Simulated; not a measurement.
Zinc-blende HgSe, treated with r²SCAN-D4 (PAW).

Run with plane-wave cutoff 560 eV, 10×10×10 k mesh, Fermi–Dirac smearing 0.01 eV, scalar-relativistic PAW data made under PBE.

Energies at three volumes about the minimum:

```tsv
V (Å³/atom)	E − E_lowest (meV/atom)
28.618	1.97
29.202	0.00
29.786	1.83
```

Question: Fit a parabola by hand: where is the minimum, what lattice constant follows, and what is the bulk modulus?

Answer: Slopes: (0.00 − 1.97)/(29.202 − 28.618) = -3.373 and (1.83 − 0.00)/(29.786 − 29.202) = 3.134 meV/Å³. Curvature E″ = 2 × (3.134 − (-3.373))/(29.786 − 28.618) = 11.142 meV/Å⁶. From the middle of the first interval, the slope vanishes at V0 = 28.9100 − (-3.373)/11.142 = 29.213 Å³/atom. B = V0 E″ = 29.213 × 11.142 meV/Å³ × 0.1602 GPa per meV/Å³ = 52.1 GPa. With 8 atoms in the cube, a = (8 × 29.213)^(1/3) = 6.160 Å. The full Birch–Murnaghan fit to all volumes gives V0 = 29.201 Å³/atom and B0 = 52.1 GPa.

Measured, for comparison: bulk modulus 50 GPa (temperature not stated, no zero-point or thermal correction, our sources range from 48.5 to 51.6; as tabulated in Toher et al. (2017), arXiv:1611.05714); lattice constant a 6.085 Å (293 K, no zero-point or thermal correction; as tabulated in Cardona et al. (2009), arXiv:0908.2634). Computed (rounded) less measured: bulk modulus +4 % (+1.0 % to +7 % over the range). A static lattice is as a rule a little smaller and stiffer than an uncorrected measurement, which narrows the difference in the bulk modulus and would widen misses of the other sign.

The program is a quantum-chemistry and plane-wave code.
